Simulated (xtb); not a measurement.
# C2H2Cl2F2 (1,1-dichloro-2,2-difluoroethane) at GFN2-xTB

Wanted: an optimisation with harmonic vibrations of C2H2Cl2F2 (1,1-dichloro-2,2-difluoroethane). 

Program for the calculation: xtb 6.7.1.

8 further runs of the same task are left out: 8 set aside as unsound or not needed.

**Experimental background.**

From NIST CCCBDB, for the gas: mean polarisability 56.69 bohr³.

The runs below are set against these values where they give the same quantity.

**1. The molecule**

C2H2Cl2F2: 8 atoms, total charge 0, spin state singlet. As SMILES, `FC(F)C(Cl)Cl`. Geometry: relaxed at GFN2-xTB. This is one conformer, not always the lowest. The run starts from this shape.

Bond lengths: F1–C2 1.347 Å, C2–F3 1.347 Å, C2–C4 1.530 Å, C4–Cl5 1.774 Å, C4–Cl6 1.771 Å, C2–H7 1.100 Å, C4–H8 1.093 Å. Some angles: F1–C2–F3 106.4°, F1–C2–C4 110.0°, F3–C2–C4 110.0°, C2–C4–Cl5 108.9°, C2–C4–Cl6 109.0°, Cl5–C4–Cl6 110.7°, F1–C2–H7 108.8°, F3–C2–H7 108.8°, C4–C2–H7 112.8°, C2–C4–H8 110.7°.

**2. An optimisation with harmonic vibrations at GFN2-xTB**

.CHRG reads:

```
0
```

.UHF reads:

```
0
```

geom.xyz reads:

```xyz
8

F      0.429650    -1.143340     1.314460
C      0.668740    -0.312960     0.280610
F      1.300180    -1.046470    -0.656940
C     -0.652620     0.221360    -0.276700
Cl    -0.307900     1.263060    -1.670270
Cl    -1.486900     1.131970     0.993280
H      1.343760     0.487650     0.617940
H     -1.294920    -0.601280    -0.602380
```

Command:

```sh
$ xtb geom.xyz --gfn 2 --ohess vtight > geom.out 2> xtb.err
```

The log of the run:

```text
* xtb version 6.7.1
[...]
          :  # basis functions                  38          :
[...]
          :  # electrons                        38          :
[...]
          :  Hamiltonian                  GFN2-xTB          :
[...]
          :  net charge                          0          :
          :  unpaired electrons                  0          :
[...]
   *** convergence criteria satisfied after 11 iterations ***
[...]
   *** GEOMETRY OPTIMIZATION CONVERGED AFTER 4 ITERATIONS ***
[...]
   *** convergence criteria satisfied after 3 iterations ***
[...]
         ::                     SUMMARY                     ::
         :::::::::::::::::::::::::::::::::::::::::::::::::::::
         :: total energy             -23.855541509329 Eh    ::
         :: gradient norm              0.000096391888 Eh/a0 ::
         :: HOMO-LUMO gap              6.103783198018 eV    ::
         ::.................................................::
         :: SCC energy               -23.928721685131 Eh    ::
         :: -> isotropic ES            0.033800340551 Eh    ::
         :: -> anisotropic ES          0.001957356836 Eh    ::
         :: -> anisotropic XC         -0.009186025784 Eh    ::
         :: -> dispersion             -0.005446105847 Eh    ::
         :: repulsion energy           0.073180175803 Eh    ::
         :: add. restraining           0.000000000000 Eh    ::
         :: total charge              -0.000000000000 e     ::
         :::::::::::::::::::::::::::::::::::::::::::::::::::::
[...]
        19        2.0000           -0.4536404             -12.3442 (HOMO)
        20                         -0.2293310              -6.2404 (LUMO)
[...]
     #   Z          covCN         q      C6AA      α(0)
     1   9 F        0.788    -0.200    11.233     3.959
     2   6 C        3.546     0.304    16.867     6.010
     3   9 F        0.788    -0.200    11.233     3.959
     4   6 C        3.678     0.113    18.929     6.232
     5  17 Cl       1.060    -0.112   102.664    15.502
     6  17 Cl       1.061    -0.112   102.661    15.501
     7   1 H        0.923     0.090     1.879     2.144
     8   1 H        0.924     0.116     1.644     2.005
[...]
     #   Z sym  total        # sym  WBO       # sym  WBO       # sym  WBO
 ---------------------------------------------------------------------------
     1   9 F    1.064 --     2 C    0.962
     2   6 C    3.867 --     4 C    0.969     3 F    0.962     1 F    0.962
                             7 H    0.943
     3   9 F    1.064 --     2 C    0.962
     4   6 C    3.937 --     6 Cl   0.981     5 Cl   0.981     2 C    0.969
                             8 H    0.960
     5  17 Cl   1.066 --     4 C    0.981
     6  17 Cl   1.066 --     4 C    0.981
     7   1 H    0.992 --     2 C    0.943
     8   1 H    0.986 --     4 C    0.960
 ---------------------------------------------------------------------------
[...]
molecular dipole:
                 x           y           z       tot (Debye)
 q only:       -0.084       0.139      -0.030
   full:       -0.143       0.303      -0.049       0.860
molecular quadrupole (traceless):
[...]
 projected vibrational frequencies (cm⁻¹)
eigval :       -0.00    -0.00    -0.00     0.00     0.00     0.00
eigval :       59.75   140.68   214.75   310.85   363.23   375.32
eigval :      520.46   724.84   755.83  1004.82  1047.94  1075.49
eigval :     1129.65  1155.25  1247.28  1271.71  2910.50  2943.92
 reduced masses (amu)
   1: 31.03   2: 25.46   3: 22.49   4: 25.76   5: 29.27   6: 27.44   7: 22.16   8: 26.43
   9: 29.11  10: 22.23  11: 23.09  12: 19.46  13: 18.59  14: 14.52  15: 14.39  16: 12.33
  17: 13.57  18: 11.03  19:  2.19  20:  4.05  21:  2.55  22:  4.14  23:  1.73  24:  1.80
[...]
         ::                  THERMODYNAMIC                  ::
         :::::::::::::::::::::::::::::::::::::::::::::::::::::
         :: total free energy         -23.848188235747 Eh   ::
         ::.................................................::
         :: total energy              -23.855541509584 Eh   ::
         :: zero point energy           0.039303568357 Eh   ::
         :: G(RRHO) w/o ZPVE           -0.031950294520 Eh   ::
         :: G(RRHO) contrib.            0.007353273837 Eh   ::
         :::::::::::::::::::::::::::::::::::::::::::::::::::::
[...]
          | TOTAL ENERGY              -23.855541509584 Eh   |
          | TOTAL ENTHALPY            -23.808793481353 Eh   |
          | TOTAL FREE ENERGY         -23.848188235747 Eh   |
          | GRADIENT NORM               0.000099837060 Eh/α |
[...]
```

Standard error:

```text
normal termination of xtb
```

It also wrote vibspectrum:

```text
$vibrational spectrum
#  mode     symmetry     wave number   IR intensity    selection rules
#                         cm**(-1)      (km*mol⁻¹)        IR
     1                      -0.00         0.00000          -
     2                      -0.00         0.00000          -
     3                      -0.00         0.00000          -
     4                       0.00         0.00000          -
     5                       0.00         0.00000          -
     6                       0.00         0.00000          -
     7        a             59.75         1.78274         YES
     8        a            140.68         2.14907         YES
     9        a            214.75         0.07585         YES
    10        a            310.85        11.66559         YES
    11        a            363.23         7.08757         YES
    12        a            375.32        33.90891         YES
    13        a            520.46         4.74153         YES
    14        a            724.84         4.24104         YES
    15        a            755.83         8.57091         YES
    16        a           1004.82        16.78744         YES
    17        a           1047.94       134.02914         YES
    18        a           1075.49        97.82680         YES
    19        a           1129.65        24.84765         YES
    20        a           1155.25        10.66747         YES
    21        a           1247.28         7.68228         YES
    22        a           1271.71        19.26608         YES
    23        a           2910.50        13.31332         YES
    24        a           2943.92         1.62252         YES
$end
```

It also wrote xtbopt.xyz:

```text
8
 energy: -23.855541509329 gnorm: 0.000096391888 xtb: 6.7.1
F            0.42872269166212       -1.14310273722499        1.31425596226564
C            0.66855150690823       -0.31210806739340        0.28035886998672
F            1.30024507206082       -1.04658811988932       -0.65689166493170
C           -0.65231956138664        0.22185201128353       -0.27751826996002
Cl          -0.30890523882121        1.26270904086389       -1.67009324668110
Cl          -1.48694280711016        1.13172808625853        0.99336698280658
H            1.34482915607635        0.48689228239846        0.61850910316154
H           -1.29419081944188       -0.60139249624434       -0.60198773659530
```

Wall time 0.3 s (1 thread of Intel Xeon Platinum 8375C at 2.90GHz (Ice Lake), shared host).

**3. Results**

At GFN2-xTB:

```
                      quantity          value
       total energy at the end   -23.85554 Eh
                 dipole moment         0.86 D
                   HOMO energy      -12.34 eV
                   LUMO energy       -6.24 eV
                 HOMO–LUMO gap        6.10 eV
             dispersion energy  -14.30 kJ/mol
mean polarisability (D4 model)     55.3 bohr³
    lowest harmonic wavenumber        60 cm⁻¹
   highest harmonic wavenumber      2944 cm⁻¹
             zero-point energy   103.2 kJ/mol
```

At the final geometry: Bond lengths: F1–C2 1.348 Å, C2–F3 1.348 Å, C2–C4 1.530 Å, C4–Cl5 1.772 Å, C4–Cl6 1.772 Å, C2–H7 1.100 Å, C4–H8 1.093 Å. Some angles: F1–C2–F3 106.3°, F1–C2–C4 110.0°, F3–C2–C4 110.0°, C2–C4–Cl5 108.9°, C2–C4–Cl6 108.9°, Cl5–C4–Cl6 110.7°, F1–C2–H7 108.7°, F3–C2–H7 108.7°, C4–C2–H7 112.9°, C2–C4–H8 110.6°. All 18 modes are real, so the shape is a minimum at this level. Mulliken charges run from -0.20 on F1 to +0.30 on C2. The measured mean polarisability is 56.7 bohr³ (NIST CCCBDB); the computed value is 1.4 bohr³ (2.4 %) too low.
